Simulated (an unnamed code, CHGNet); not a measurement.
For zinc-blende AlSb, the machine-learned potential CHGNet 0.3.0 (trained on PBE and PBE+U data) gives:

| Item | Value |
|---|---|
| elastic constant C11 | 64.1 GPa |
| elastic constant C44 | 10.1 GPa |
| polycrystal shear modulus | 7.85 GPa |

Question: What does B3LYP (VWN-RPA form) (plane waves, PAW; the unnamed code) give for the same quantities?

Answer: 
- elastic constant C11: 82.2 GPa (goes up by 28 %)
- elastic constant C44: 41.7 GPa (grows by 310 %)
- Voigt–Reuss–Hill shear modulus: 33.4 GPa (rises by 330 %)

For comparison: elastic constant C11 87.7 GPa (measured, temperature not stated, no zero-point or thermal correction; as tabulated in Oses et al. (2018), arXiv:1811.08464); elastic constant C44 40.8 GPa (measured, temperature not stated, no zero-point or thermal correction; as tabulated in Oses et al. (2018), arXiv:1811.08464).

Changes are worked out from the printed values.

Unless a cell is named, each level is at its own relaxed cell (CHGNet 0.3.0 29.91, B3LYP (VWN-RPA form) 30.36 Å³/atom).

The unnamed code's density-functional and Hartree–Fock values are scalar-relativistic unless marked +SOC, with PAW data made under PBE.
